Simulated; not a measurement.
According to LDA in a plane-wave PAW code, Ta in the bcc (W type) structure (Im-3m) relaxes to a = 3.253 Å.

Electronic character: metallic (no gap).

An equation-of-state fit gives a bulk modulus of 2200 kbar. The relaxed-ion elastic constants in GPa are C11 = 303, C12 = 176, C44 = 70.6. The elastic constants imply a Debye temperature near 256 K.

Measured, for comparison: a (Å) 3.299 [static lattice; 0 K; as given in Daniel Mejia-Rodriguez, S. B. Trickey, Physical review. B. (2018), arXiv:1807.09216] against 3.253; B₀ (GPa) 198 [static lattice; 0 K; as given in H. Levämäki, M. P. J. Punkkinen, K. Kokko et al., Physical Review B (2014), arXiv:1402.3671] against 220; C11 (GPa) 266 [0 K or low temperature; 0 K; as given in Rui Wang, Xiaoxiao Ma, Linfeng Zhang et al., Physical Review Materials (2022), arXiv:2209.12322] against 303. The calculation is for a static lattice.

Symmetry was held in the LDA relaxation. No spin polarisation was allowed. As this level gives no gap, shear constants depend on the k-mesh and smearing (Fermi–Dirac, 0.1 eV here). Spin–orbit coupling is left out wherever it is not named.

Potentials: the later of the program's two PAW sets.
